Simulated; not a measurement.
fcc Pd, treated with PBEsol (plane waves, PAW).

Run with plane-wave cutoff 520 eV, 28×28×28 k mesh, Fermi–Dirac smearing 0.039 eV (set by the program), scalar-relativistic PAW data made under PBE.

The cell has the measured lattice: a = b = c = 3.8902 Å, α = β = γ = 90.00°.

What does this level give for the Voigt–Reuss–Hill shear modulus (Hill average), Poisson ratio, elastic constant C11, elastic constant C12, Voigt–Reuss–Hill bulk modulus and elastic constant C44?


Voigt–Reuss–Hill shear modulus (Hill average): 48.4 GPa
Poisson ratio: 0.383
elastic constant C11: 229 GPa
elastic constant C12: 173 GPa
Voigt–Reuss–Hill bulk modulus: 191 GPa
elastic constant C44: 70.1 GPa

Measured, for comparison: elastic constant C11 234 GPa, elastic constant C12 176 GPa, elastic constant C44 71.2 GPa (0 K, extrapolated to 0 K; zero-point effects included; as tabulated in Malica and Corso (2021), arXiv:2109.00459). Computed (rounded) less measured: elastic constant C11 -2 %, elastic constant C12 -2 %, elastic constant C44 -2 %.

Note: the cell isn't this level's own, so it is under some stress, which shifts stiffness and frequencies.

Elastic constants are with the ions relaxed.

Computed values are for the static lattice.

The result took roughly 5 core-minutes.

The program is a code for electronic structure.
